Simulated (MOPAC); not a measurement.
A run for MOPAC: PM3 on CF, 2S+1 = 2, a spin state set in the input, which need not be the lowest, a point of a bond scan (R = 1.344 Å).

```
PM3 1SCF PRECISE CHARGE=0 UHF MS=0.5 THREADS=1
CF

C      0.00000000 1     0.00000000 1     0.00000000 1
F      0.00000000 1     0.00000000 1     1.34435600 1
```

The log:

```
*******************************************************************************
 **                                                                           **
 **                              MOPAC v23.2.5                                **
 **                                                                           **
 *******************************************************************************
 ** MOPAC's Digital Object Identifier: https://doi.org/10.5281/zenodo.6511958 **
 **                                                                           **
 ** Please cite the open-source release paper for use of this MOPAC version:  **
 ** J. E. Moussa and J. J. P. Stewart (2026)                                  **
 ** MOPAC: An open-source semiempirical molecular orbital program             **
 ** J. Open Source Softw., 11(119), 8025, https://doi.org/10.21105/joss.08025 **
 *******************************************************************************

                              PM3 CALCULATION RESULTS

 *******************************************************************************
 *  PM3        - The PM3 Hamiltonian to be used
 *  UHF        - UNRESTRICTED HARTREE-FOCK CALCULATION
 *
 *
 *
 *                 CHARGE ON SYSTEM = 0
 *
 *
 *
 *  MS=        - IN MECI, MAGNETIC COMPONENT OF SPIN =  0.5
 *  PRECISE    - TIGHTER CRITERIA TO BE USED
 *  1SCF       - DO 1 SCF AND THEN STOP
 *  THREADS=1  - MULTI-THREADING NOT USED
 *  T=         - A TIME OF 172800.0 SECONDS REQUESTED
 *  DUMP=N     - RESTART FILE WRITTEN EVERY 7200.0 SECONDS REQUESTED
 *******************************************************************************
PM3 1SCF PRECISE CHARGE=0 UHF MS=0.5 THREADS=1
 CF

   ATOM   CHEMICAL          X               Y               Z
  NUMBER   SYMBOL      (ANGSTROMS)     (ANGSTROMS)     (ANGSTROMS)

     1       C          0.00000000  *   0.00000000  *   0.00000000  *
     2       F          0.00000000  *   0.00000000  *   1.34435600  *



          CARTESIAN COORDINATES

    NO.       ATOM           X           Y           Z

     1         C          0.0000      0.0000      0.0000
     2         F          0.0000      0.0000      1.3444

  C: (PM3): J. J. P. STEWART, J. COMP. CHEM. 10, 209 (1989).
  F: (PM3): J. J. P. STEWART, J. COMP. CHEM. 10, 209 (1989).

           Empirical Formula: C F  =     2 atoms



      MOLECULAR POINT GROUP   :   C*v


          UHF CALCULATION, NO. OF ALPHA ELECTRONS =    6
                           NO. OF BETA  ELECTRONS =    5

 -------------------------------------------------------------------------------
 PM3 1SCF PRECISE CHARGE=0 UHF MS=0.5 THREADS=1
 CF



     1SCF WAS SPECIFIED, SO BFGS WAS NOT USED
     SCF FIELD WAS ACHIEVED


                              PM3 CALCULATION
                                                       MOPAC v23.2.5 Linux




          FINAL HEAT OF FORMATION =         58.76865 KCAL/MOL =     245.88805 KJ/MOL


          COSMO AREA              =         59.78 SQUARE ANGSTROMS
          COSMO VOLUME            =         42.00 CUBIC ANGSTROMS

          IONIZATION POTENTIAL    =          9.514785 EV
          ALPHA SOMO LUMO (EV)    =         -9.515 -1.440
          BETA  SOMO LUMO (EV)    =        -13.191 -0.591
          NO. OF ALPHA ELECTRONS  =          6
          NO. OF BETA  ELECTRONS  =          5
          MOLECULAR WEIGHT        =         31.0094         POINT GROUP:  C*v

          MOLECULAR DIMENSIONS (Angstroms)

            Atom       Atom       Distance
            F     2    C     1     1.34436
            F     2    C     1     0.00000
            C     1    F     2     0.00000


          SCF CALCULATIONS        =          1





   ATOM   CHEMICAL          X               Y               Z
  NUMBER   SYMBOL      (ANGSTROMS)     (ANGSTROMS)     (ANGSTROMS)

     1       C          0.00000000  *   0.00000000  *   0.00000000  *
     2       F          0.00000000  *   0.00000000  *   1.34435600  *

                             CARTESIAN COORDINATES

   1    C        0.000000000     0.000000000     0.000000000
   2    F        0.000000000     0.000000000     1.344356000


           Empirical Formula: C F  =     2 atoms



      MOLECULAR POINT GROUP   :   C*v


          ALPHA EIGENVALUES
 -27.70835 -19.36887 -17.84006 -17.27080 -14.49663  -9.51479  -1.43978   2.97912


           BETA EIGENVALUES
 -26.83951 -19.14778 -17.31211 -17.27046 -13.19072  -0.59120   0.94439   3.63275


              NET ATOMIC CHARGES AND DIPOLE CONTRIBUTIONS

  ATOM NO.   TYPE          CHARGE      No. of ELECS.   s-Pop       p-Pop
    1          C           0.110315        3.8897     1.91590     1.97378
    2          F          -0.110315        7.1103     1.80315     5.30717
 DIPOLE           X         Y         Z       TOTAL
 POINT-CHG.     0.000     0.000    -0.712     0.712
 HYBRID         0.000     0.000     0.862     0.862
 SUM            0.000     0.000     0.150     0.150


          ATOMIC ORBITAL ELECTRON POPULATIONS

     Atom    s        px        py        pz
    1  C   1.91590   1.04886   0.14856   0.77637
    2  F   1.80315   1.95114   1.85144   1.50458


                    (SZ)    =    0.500000
                    (S**2)  =    0.751854


          ATOMIC ORBITAL SPIN POPULATIONS

    Atom   Total    s     px     py     pz
         Atomic
    1  C  0.9929  0.007  0.951  0.015  0.019
    2  F  0.0071 -0.004  0.049 -0.015 -0.022

 **********************
 *                    *
 * JOB ENDED NORMALLY *
 *                    *
 **********************




 == MOPAC DONE ==
```

The run finished.

Cost: very roughly 0.020 core-seconds.
